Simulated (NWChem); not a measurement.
# C2H2 (acetylene) at B3LYP/6-31G(d) (spherical functions)

Aim: the vertical ionisation energy of C2H2 (acetylene) at B3LYP/6-31G* (spherical functions), from 2 runs. 

The results are computed with NWChem 7.3.0.

1 further run of the same task is left out (set aside as unsound or not needed).

**What was measured.**

NIST CCCBDB quotes, for the gas: vertical ionisation energy 11.49 eV.

How close the calculation comes is told below.

### 1 The structure to begin with

C2H2: 4 atoms, total charge 0, spin state singlet. As SMILES, `C#C`. The coordinates come from a PBE0-D4/def2-TZVP relaxation.

Bond lengths: C1–C2 1.197 Å, C1–H3 1.065 Å, C2–H4 1.065 Å. Angles: C1–C2–H4 180.0°, C2–C1–H3 180.0°.

### 2 A single-point energy at B3LYP/6-31G(d) (spherical functions)

The input, calc.nw:

```
start calc
title "C2H2 B3LYP"
memory total 2200 mb
charge 0
geometry noautosym nocenter noautoz
C     0.155500   -0.542100    0.200400
C    -0.155500    0.542100   -0.200400
H     0.432200   -1.506500    0.556900
H    -0.432200    1.506500   -0.556900
end
basis "ao basis" spherical bse
* library 6-31G*
end
dft
xc b3lyp
grid coarse
convergence energy 1e-08
iterations 100
mulliken
print low
end
task dft
```

Command:

```sh
$ nwchem calc.nw > calc.out
```

The log of the run:

```text
[...]
 d= 0,ls=0.0,diis     1    -77.2991943212 -1.02D+02  1.37D-02  1.91D-01     0.1
[...]
 d= 0,ls=0.0,diis     7    -77.3236590918 -8.18D-11  3.12D-08  2.00D-13     0.4
         Total DFT energy =      -77.323659091814
      One electron energy =     -152.163365526395
           Coulomb energy =       61.517978478156
    Exchange-Corr. energy =      -11.523678654542
 Nuclear repulsion energy =       24.845406610968
[...]
      Total Density - Mulliken Population Analysis
     ---------------------------------------------
    Atom       Charge   Shell Charges
 -----------   ------   -------------------------------------------------------
    1 C    6     6.19   2.00  0.69  2.00  0.56  0.91  0.02
    2 C    6     6.19   2.00  0.69  2.00  0.56  0.91  0.02
    3 H    1     0.81   0.51  0.30
    4 H    1     0.81   0.51  0.30
[...]
```

Run time: 1 s. Hardware: 1 thread of Intel Xeon 6975P-C (Granite Rapids), shared host; peak memory 0.1 GiB.

### 3 The doublet cation

The input, struct.nw:

```
start struct
memory 2200 mb
charge 1

geometry units angstrom noautosym nocenter noautoz
 C     0.155500   -0.542100    0.200400
 C    -0.155500    0.542100   -0.200400
 H     0.432200   -1.506500    0.556900
 H    -0.432200    1.506500   -0.556900
end

basis "ao basis" spherical bse
 * library 6-31G*
end

dft
 xc b3lyp
 mult 2
 grid coarse
 convergence energy 1e-08
 maxiter 100
 mulliken
 noprint "final vectors analysis"
end

task dft energy
```

Command:

```sh
$ nwchem struct.nw > struct.out
```

The log of the run:

```text
[...]
          Wavefunction type:  spin polarized.
          No. of atoms     :     4
          No. of electrons :    13
[...]
          Charge           :     1
          Spin multiplicity:     2
[...]
          AO basis - number of functions:    32
[...]
              XC Information
              --------------
                         B3LYP Method XC Potential
                     Hartree-Fock (Exact) Exchange  0.200
                        Slater Exchange Functional  0.800 local
                    Becke 1988 Exchange Functional  0.720 non-local
              Lee-Yang-Parr Correlation Functional  0.810
                  VWN I RPA Correlation Functional  0.190 local
[...]
 d= 0,ls=0.0,diis     1    -76.8746375594 -1.02D+02  8.82D-03  9.01D-02     0.1
[...]
 d= 0,ls=0.0,diis     7    -76.9141680413 -8.02D-09  9.66D-08  1.90D-11     0.5
[...]
         Total DFT energy =      -76.914168041253
      One electron energy =     -146.978791215730
           Coulomb energy =       56.436439734727
    Exchange-Corr. energy =      -11.217223171218
 Nuclear repulsion energy =       24.845406610968
[...]
      Total Density - Mulliken Population Analysis
     ---------------------------------------------
    Atom       Charge   Shell Charges
 -----------   ------   -------------------------------------------------------
    1 C    6     5.86   2.00  0.77  1.89  0.56  0.62  0.03
    2 C    6     5.86   2.00  0.77  1.89  0.56  0.62  0.03
    3 H    1     0.64   0.48  0.16
    4 H    1     0.64   0.48  0.16
[...]
      <S2> =      0.7515 (Exact =     0.7500)
[...]
```

Wall time 1.1 s (1 thread of Intel Xeon 6975P-C (Granite Rapids), shared host); peak memory 0.1 GiB.

### 4 Summary of results

At B3LYP/6-31G* (spherical functions):

| quantity | value |
| --- | --- |
| singlet C2H2: total energy | -77.32366 Eh |
| doublet cation: total energy | -76.91417 Eh |
| doublet cation: ⟨S²⟩ | 0.751 |
| vertical ionisation energy (to the doublet cation) | 11.143 eV |

In words: The vertical ionisation energy comes to 11.14 eV (1075 kJ/mol). The measured vertical value is 11.49 eV (NIST CCCBDB): this level is 0.35 eV (3 %) too low. Mulliken charges (singlet C2H2) run from -0.19 on C1 to +0.19 on H3. Mulliken charges (doublet cation) run from +0.14 on C1 to +0.36 on H3.
